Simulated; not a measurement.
The molecule CCl, multiplicity 2 (the spin of the measured ground state).

Constants: fifth-degree fit in 1/R to seven points, most abundant isotopes. Runs in def2 and cc sets follow the lowest solution found near the PBE0 minimum.

Frozen-core correlation. CBS(a, b) extrapolates the correlation energy as X⁻³ and adds the Hartree–Fock energy of set b.

Codes used: unnamed code (Gaussian orbitals). Values without a source in brackets are computed.

What bond length and harmonic frequency does PBE/def2-TZVPP give, and what D_e (from each atom's lowest state at the same level)?

r_e = 1.660 Å, ω_e = 856 cm⁻¹, D_e = 4.76 eV.

What bond length and harmonic frequency does r2SCAN/def2-TZVPP give, and what D_e (from each atom's lowest state at the same level)?

r_e = 1.654 Å, ω_e = 869 cm⁻¹, D_e = 4.39 eV.

What bond length and harmonic frequency does CCSD(T)/CBS(aug-cc-pV(T+d)Z, aug-cc-pV(Q+d)Z) give?

r_e = 1.650 Å, ω_e = 878 cm⁻¹.

Measured for the ground state: r_e 1.645 Å [Huber and Herzberg (1979), NIST Chemistry WebBook]. ω_e 876.9 cm-1, ω_e x_e 5.447 cm-1, B_e 0.69714 cm-1, α_e 0.0068528 cm-1 [Irikura, J. Phys. Chem. Ref. Data 36, 389 (2007)]. D_0 4.054 ± 0.14 eV (a handbook's tabulated 298 K bond energy less 3RT/2; such tables hold older values) [Luo, bond dissociation energies, CRC Handbook].

The program is an electronic-structure code.
